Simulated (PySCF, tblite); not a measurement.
# CH4O: fragmentation of the cation

Wanted: fragmentation of the cation for CH4O (`CO`).

Programs: tblite 0.8.0 and PySCF 2.14.0, with routines of our own; each step states its level. All values are computed. Atoms count from 0.

**Measured values to compare with.**

From NIST CCCBDB values in ase.data.cccbdb_ip, for the gas of CH4O: ionisation energy 10.96 eV (vertical); ionisation energy 10.84 eV (adiabatic).

The runs below are set against these values where they give the same quantity.

## 1. The system as given

6 atoms, charge 0, multiplicity 1; geometry from: start built from the parent or by distance geometry.

## 2. Geometry optimisation with GFN2-xTB

The job: settings as JSON, then the geometry in Å.

```
{"job": {"kind": "relax", "xc": "GFN2-xTB", "basis": "xTB"}, "charge": 0, "multiplicity": 1}
C     -0.380800    -0.017100    -0.008100
O      0.874300    -0.419400    -0.419400
H     -0.376200    -0.127200     1.109900
H     -1.120600    -0.649200    -0.530900
H     -0.486800     1.047600    -0.293600
H      1.496300     0.169300     0.098900
```

Launch:

```bash
> OMP_NUM_THREADS=1 python redox_run.py task.json out
```

This one command runs all jobs of the session in turn.

Output:

```text
step      E/eV     max force
  0    -223.66620    2.107
  1    -223.74555    0.814
  2    -223.77462    0.591
  3    -223.81983    0.425
  4    -223.82683    0.355
  5    -223.83480    0.351
  6    -223.83998    0.320
  7    -223.84251    0.132
  8    -223.84318    0.095
  9    -223.84352    0.054
 10    -223.84375    0.052
 11    -223.84388    0.026
 12    -223.84393    0.017
 13    -223.84394    0.011
 14    -223.84395    0.012
 15    -223.84397    0.014
 16    -223.84398    0.014
 17    -223.84400    0.014
 18    -223.84402    0.019
 19    -223.84404    0.022
 20    -223.84406    0.019
 21    -223.84408    0.013
 22    -223.84408    0.004
```

Along the way:

```
step  energy from step 0 (eV)  largest force (eV/Å)
   0                   0.0000                2.1069
   1                  -0.0794                0.8138
   2                  -0.1084                0.5913
   3                  -0.1536                0.4254
   4                  -0.1606                0.3550
   5                  -0.1686                0.3511
   6                  -0.1738                0.3197
   7                  -0.1763                0.1320
   8                  -0.1770                0.0948
   9                  -0.1773                0.0537
  10                  -0.1775                0.0517
  11                  -0.1777                0.0265
  12                  -0.1777                0.0168
  13                  -0.1777                0.0112
  14                  -0.1778                0.0122
  15                  -0.1778                0.0144
  16                  -0.1778                0.0142
  17                  -0.1778                0.0136
  18                  -0.1778                0.0188
  19                  -0.1778                0.0223
  20                  -0.1779                0.0186
  21                  -0.1779                0.0127
  22                  -0.1779                0.0037
```

Close pairs (by a distance rule), those that changed most:

```
 bond  before (Å)  after (Å)  change (Å)
O1–H5       1.001      0.963      -0.038
C0–H2       1.123      1.095      -0.028
C0–O1       1.381      1.406      +0.026
C0–H3       1.105      1.088      -0.016
C0–H4       1.107      1.095      -0.012
```

The next job starts from the end point, and lists it.

## 3. Harmonic vibrations with GFN2-xTB

The job: settings as JSON, then the geometry in Å.

```
{"job": {"kind": "ir", "xc": "GFN2-xTB", "basis": "xTB"}, "charge": 0, "multiplicity": 1}
C     -0.361582     0.001303     0.009787
O      0.915042    -0.416828    -0.405979
H     -0.494236    -0.115248     1.090892
H     -1.078634    -0.635993    -0.504234
H     -0.555053     1.044530    -0.262466
H      1.580708     0.126217     0.028851
```

Output:

```text
mode    cm-1     km/mol
  1     373.6    152.29
  2    1030.9     86.43
  3    1091.3     25.84
  4    1140.2      2.85
  5    1314.6     67.99
  6    1416.5      3.39
  7    1485.2      4.70
  8    1489.7      1.38
  9    2919.4     68.14
 10    2938.9     54.81
 11    3034.2     17.68
 12    3558.7      7.80
ZPE 130.353  H(298)-E 141.433  G(298)-E 70.778 kJ/mol  S 236.98 J/(mol K)
```

The strongest bands and the atoms that carry them (share of the mass-weighted mode):

```
cm⁻¹  km/mol                               atoms
 374   152.3                             H5 74 %
1031    86.4  H3 36 %, H5 25 %, O1 13 %, C0 11 %
1091    25.8           C0 45 %, O1 33 %, H5 11 %
1315    68.0  H5 54 %, C0 13 %, H3 13 %, O1 11 %
2919    68.1                    H2 46 %, H4 45 %
2939    54.8                    H4 49 %, H2 47 %
3034    17.7                             H3 93 %
3559     7.8                             H5 94 %
```

## 4. Geometry optimisation at PBE0-D3(BJ)/def2-SVP

The job, as its differences from that of step 3:

```diff
@@ -1,2 +1,2 @@
-{"job": {"kind": "ir", "xc": "GFN2-xTB", "basis": "xTB"}, "charge": 0, "multiplicity": 1}
+{"job": {"xc": "PBE0", "basis": "def2-SVP", "d3": "d3bj", "grid": 1, "kind": "geom"}, "charge": 0, "multiplicity": 1}
 C     -0.361582     0.001303     0.009787
```

Output:

```text
step   0  E = -115.49965673  max force = 0.018833
step   1  E = -115.50022481  max force = 0.003003
step   2  E = -115.50023535  max force = 0.000176
optimisation converged
```

Run time: 1.7 s. Hardware: 1 thread of Intel Xeon Platinum 8488C, shared host.

Along the way:

```
step  energy from step 0 (eV)  largest force component (eV/Å)
   0                   0.0000                          0.9684
   1                  -0.0155                          0.1544
   2                  -0.0157                          0.0091
```

Distances of close pairs at the start and the end, largest changes first:

```
 bond  before (Å)  after (Å)  change (Å)
C0–H4       1.095      1.108      +0.013
C0–H2       1.095      1.108      +0.013
C0–H3       1.088      1.100      +0.012
C0–O1       1.406      1.397      -0.009
O1–H5       0.963      0.962      -0.001
```

The next job starts from the end point, and lists it.

```
                         at the end point                  value
  point group (found at 0.08 Å tolerance)                     Cs
rotational constants (GHz, main isotopes)  127.5, 25.254, 24.360
                        dipole moment (D)                   1.64
```

## 5. Harmonic vibrations (CH₄O): PBE0-D3(BJ)/def2-SVP

The job: settings as JSON, then the geometry in Å.

```
{"job": {"xc": "PBE0", "basis": "def2-SVP", "d3": "d3bj", "grid": 2, "kind": "hessian"}, "charge": 0, "multiplicity": 1}
C     -0.341602    -0.008036     0.007169
O      0.928954    -0.404717    -0.417888
H     -0.497537    -0.128995     1.097672
H     -1.079888    -0.647119    -0.500059
H     -0.583004     1.041702    -0.253569
H      1.579417     0.149442     0.022940
```

Output:

```text
coarse grid: 4656 points
cycle   1  E = -115.4183328846  dE =  6.192e-02  |g| = 5.665e-01  |ddm| = 2.148e+00
cycle   2  E = -115.3710922372  dE =  4.724e-02  |g| = 7.627e-01  |ddm| = 1.014e+00
cycle   3  E = -115.4789247499  dE = -1.078e-01  |g| = 3.889e-02  |ddm| = 6.075e-01
cycle   4  E = -115.4791869474  dE = -2.622e-04  |g| = 1.510e-02  |ddm| = 3.516e-02
cycle   5  E = -115.4792404392  dE = -5.349e-05  |g| = 3.734e-03  |ddm| = 1.487e-02
cycle   6  E = -115.4792435982  dE = -3.159e-06  |g| = 1.936e-04  |ddm| = 2.931e-03
final grid: 43904 points
cycle   7  E = -115.5002101809  dE = -9.183e-06  |g| = 6.370e-03  |ddm| = 1.293e-02
cycle   8  E = -115.5002050306  dE =  5.150e-06  |g| = 8.253e-03  |ddm| = 9.654e-03
cycle   9  E = -115.5002186309  dE = -1.360e-05  |g| = 5.181e-04  |ddm| = 5.474e-03
cycle  10  E = -115.5002186891  dE = -5.822e-08  |g| = 6.684e-05  |ddm| = 4.818e-04
cycle  11  E = -115.5002186900  dE = -8.995e-10  |g| = 7.620e-06  |ddm| = 4.887e-05
cycle  12  E = -115.5002186900  dE = -1.174e-11  |g| = 7.452e-07  |ddm| = 7.815e-06
converged SCF energy = -115.5002186900

mode    cm-1
  1     339.2
  2    1076.5
  3    1145.7
  4    1178.3
  5    1369.2
  6    1470.7
  7    1475.7
  8    1496.6
  9    2990.6
 10    3052.3
 11    3141.6
 12    3898.4
ZPE 135.386  H(298)-E 146.521  G(298)-E 75.728 kJ/mol  S 237.44 J/(mol K)
```

Wall time 13 s (1 thread of Intel Xeon Platinum 8488C, shared host); peak memory 0.64 GiB.

Zero-point energy 135.39 kJ/mol (xTB gave 130.35).

## 6. Harmonic vibrations (CH4O+ (doublet), C[OH+]): PBE0-D3(BJ)/def2-SVP

The job: settings as JSON, then the geometry in Å.

```
{"job": {"xc": "PBE0", "basis": "def2-SVP", "d3": "d3bj", "grid": 2, "kind": "hessian"}, "charge": 1, "multiplicity": 2}
C     -0.364385    -0.062860    -0.042461
O      0.883045    -0.385384    -0.422460
H     -0.454144    -0.050052     1.086495
H     -1.108074    -0.686707    -0.552006
H     -0.540309     1.052118    -0.178278
H      1.593069     0.136816     0.022757
```

Output:

```text
coarse grid: 4656 points
cycle   1  E = -115.0565718218  dE =  4.601e-01  |g| = 2.644e-01  |ddm| = 1.530e+00
cycle   2  E = -115.0269519810  dE =  2.962e-02  |g| = 4.131e-01  |ddm| = 4.465e-01
cycle   3  E = -115.0945664253  dE = -6.761e-02  |g| = 3.862e-02  |ddm| = 2.645e-01
cycle   4  E = -115.0953205768  dE = -7.542e-04  |g| = 2.549e-02  |ddm| = 4.352e-02
cycle   5  E = -115.0956011051  dE = -2.805e-04  |g| = 9.491e-03  |ddm| = 2.082e-02
cycle   6  E = -115.0956554145  dE = -5.431e-05  |g| = 3.236e-03  |ddm| = 9.922e-03
cycle   7  E = -115.0956627512  dE = -7.337e-06  |g| = 5.272e-04  |ddm| = 4.427e-03
final grid: 43904 points
cycle   8  E = -115.1158248511  dE = -7.472e-06  |g| = 4.726e-03  |ddm| = 8.575e-03
cycle   9  E = -115.1158078645  dE =  1.699e-05  |g| = 8.152e-03  |ddm| = 7.872e-03
cycle  10  E = -115.1158344887  dE = -2.662e-05  |g| = 4.707e-04  |ddm| = 4.894e-03
cycle  11  E = -115.1158346035  dE = -1.148e-07  |g| = 1.593e-04  |ddm| = 4.388e-04
cycle  12  E = -115.1158346212  dE = -1.765e-08  |g| = 5.596e-05  |ddm| = 1.935e-04
cycle  13  E = -115.1158346233  dE = -2.118e-09  |g| = 5.058e-06  |ddm| = 7.691e-05
cycle  14  E = -115.1158346233  dE = -3.797e-11  |g| = 1.154e-06  |ddm| = 1.188e-05
converged SCF energy = -115.1158346233

mode    cm-1
  1    -177.8
  2     896.6
  3     957.1
  4    1030.8
  5    1249.1
  6    1254.5
  7    1275.1
  8    1463.9
  9    2711.1
 10    2785.4
 11    3232.1
 12    3600.2
ZPE 123.417  H(298)-E 135.361  G(298)-E 61.270 kJ/mol  S 248.50 J/(mol K)
```

It took 24 s on 1 thread of Intel Xeon Platinum 8488C, shared host; peak memory 0.71 GiB.

Zero-point energy 123.42 kJ/mol (xTB gave 116.35). The log holds an imaginary mode, so this geometry is no minimum and the value is not that of one.

## 7. Optimising the geometry at PBE0-D3(BJ)/def2-SVP

This step treats CH4O+ (doublet), labelled `C[OH+]` (the label fixes atoms and charge, not where charge and spin sit).

The job: settings as JSON, then the geometry in Å.

```
{"job": {"xc": "PBE0", "basis": "def2-SVP", "d3": "d3bj", "grid": 1, "kind": "geom"}, "charge": 1, "multiplicity": 2}
C     -0.365392    -0.050201    -0.058179
O      0.883804    -0.396622    -0.410212
H     -0.446998    -0.121466     1.087772
H     -1.107594    -0.700673    -0.536044
H     -0.540472     1.062104    -0.093985
H      1.585546     0.239844    -0.086003
```

Output:

```text
step   0  E = -115.11564720  max force = 0.008760
step   1  E = -115.10703189  max force = 0.080504
step   2  E = -115.11403181  max force = 0.031452
step   3  E = -115.11581646  max force = 0.005354
step   4  E = -115.11585228  max force = 0.001032
step   5  E = -115.11585499  max force = 0.000352
optimisation converged
```

Run time: 4.9 s. Hardware: 1 thread of Intel Xeon Platinum 8488C, shared host.

The steps of the relaxation: (the energy doesn't fall at every step)

```
step  energy from step 0 (eV)  largest force component (eV/Å)
   0                   0.0000                          0.4505
   1                   0.2344                          4.1397
   2                   0.0440                          1.6173
   3                  -0.0046                          0.2753
   4                  -0.0056                          0.0531
   5                  -0.0057                          0.0181
```

Close pairs (by a distance rule), those that changed most:

```
 bond  before (Å)  after (Å)  change (Å)
O1–H5       1.001      0.988      -0.014
C0–H2       1.151      1.140      -0.011
C0–H4       1.127      1.130      +0.003
C0–H3       1.097      1.096      -0.000
C0–O1       1.343      1.344      +0.000
```

The end geometry stands in the next job.

```
                         at the end point                  value
rotational constants (GHz, main isotopes)  124.2, 27.000, 25.361
                                     ⟨S²⟩                  0.755
```

## 8. Harmonic vibrations (CH4O+ (doublet), C[OH+]): PBE0-D3(BJ)/def2-SVP

The job: settings as JSON, then the geometry in Å.

```
{"job": {"xc": "PBE0", "basis": "def2-SVP", "d3": "d3bj", "grid": 2, "kind": "hessian"}, "charge": 1, "multiplicity": 2}
C     -0.366708    -0.028398    -0.059103
O      0.868584    -0.393266    -0.441214
H     -0.474663    -0.171297     1.066758
H     -1.132837    -0.571314    -0.624777
H     -0.481856     1.095270    -0.043258
H      1.597275     0.101836     0.004955
```

Output:

```text
coarse grid: 4656 points
cycle   1  E = -115.0567771228  dE =  4.595e-01  |g| = 2.637e-01  |ddm| = 1.530e+00
cycle   2  E = -115.0276230519  dE =  2.915e-02  |g| = 4.113e-01  |ddm| = 4.449e-01
cycle   3  E = -115.0946070300  dE = -6.698e-02  |g| = 3.862e-02  |ddm| = 2.633e-01
cycle   4  E = -115.0953618106  dE = -7.548e-04  |g| = 2.547e-02  |ddm| = 4.351e-02
cycle   5  E = -115.0956420262  dE = -2.802e-04  |g| = 9.465e-03  |ddm| = 2.080e-02
cycle   6  E = -115.0956961818  dE = -5.416e-05  |g| = 3.222e-03  |ddm| = 9.921e-03
cycle   7  E = -115.0957034804  dE = -7.299e-06  |g| = 5.311e-04  |ddm| = 4.413e-03
final grid: 43904 points
cycle   8  E = -115.1158363182  dE = -7.437e-06  |g| = 4.718e-03  |ddm| = 8.575e-03
cycle   9  E = -115.1158194765  dE =  1.684e-05  |g| = 8.117e-03  |ddm| = 7.841e-03
cycle  10  E = -115.1158458789  dE = -2.640e-05  |g| = 4.687e-04  |ddm| = 4.878e-03
cycle  11  E = -115.1158459922  dE = -1.132e-07  |g| = 1.516e-04  |ddm| = 4.341e-04
cycle  12  E = -115.1158460083  dE = -1.611e-08  |g| = 5.468e-05  |ddm| = 1.845e-04
cycle  13  E = -115.1158460103  dE = -2.009e-09  |g| = 5.279e-06  |ddm| = 7.378e-05
cycle  14  E = -115.1158460103  dE = -4.044e-11  |g| = 1.101e-06  |ddm| = 1.218e-05
converged SCF energy = -115.1158460103

mode    cm-1
  1    -196.4
  2     893.2
  3     962.4
  4    1031.8
  5    1240.7
  6    1250.7
  7    1285.1
  8    1463.4
  9    2688.8
 10    2808.1
 11    3231.5
 12    3599.4
ZPE 123.524  H(298)-E 135.389  G(298)-E 61.519 kJ/mol  S 247.76 J/(mol K)
```

Wall time 24 s (1 thread of Intel Xeon Platinum 8488C, shared host); peak memory 0.71 GiB.

Zero-point energy 123.52 kJ/mol (xTB gave 116.35). The log holds an imaginary mode, so this geometry is no minimum and the value is not that of one.

## 9. Single point (CH₄O): wB97X-D3(BJ)/def2-TZVP

Geometry: PBE0-D3(BJ)/def2-SVP.

The job: settings as JSON, then the geometry in Å.

```
{"job": {"kind": "sp", "xc": "wB97X", "basis": "def2-TZVP", "d3": "d3bj", "grid": 2}, "charge": 0, "multiplicity": 1}
C     -0.341602    -0.008036     0.007169
O      0.928954    -0.404717    -0.417888
H     -0.497537    -0.128995     1.097672
H     -1.079888    -0.647119    -0.500059
H     -0.583004     1.041702    -0.253569
H      1.579417     0.149442     0.022940
```

Output:

```text
coarse grid: 4656 points
cycle   1  E = -115.7512898034  dE =  6.456e-02  |g| = 5.569e-01  |ddm| = 1.494e+00
cycle   2  E = -115.7529204018  dE = -1.631e-03  |g| = 5.854e-01  |ddm| = 5.556e-01
cycle   3  E = -115.8076912552  dE = -5.477e-02  |g| = 2.885e-02  |ddm| = 2.623e-01
cycle   4  E = -115.8078484905  dE = -1.572e-04  |g| = 6.165e-03  |ddm| = 1.974e-02
cycle   5  E = -115.8078595724  dE = -1.108e-05  |g| = 1.160e-03  |ddm| = 7.159e-03
cycle   6  E = -115.8078599570  dE = -3.846e-07  |g| = 4.737e-04  |ddm| = 1.587e-03
final grid: 43904 points
cycle   7  E = -115.8063660758  dE = -2.205e-05  |g| = 3.514e-03  |ddm| = 1.542e-02
cycle   8  E = -115.8063661920  dE = -1.162e-07  |g| = 3.401e-03  |ddm| = 2.871e-03
cycle   9  E = -115.8063679909  dE = -1.799e-06  |g| = 2.387e-04  |ddm| = 1.439e-03
cycle  10  E = -115.8063680019  dE = -1.106e-08  |g| = 9.983e-05  |ddm| = 2.142e-04
cycle  11  E = -115.8063680043  dE = -2.395e-09  |g| = 1.537e-05  |ddm| = 6.825e-05
converged SCF energy = -115.8063680043
```

It took 1.2 s on 1 thread of Intel Xeon Platinum 8488C, shared host.

(Continued in part 2 of 3.)
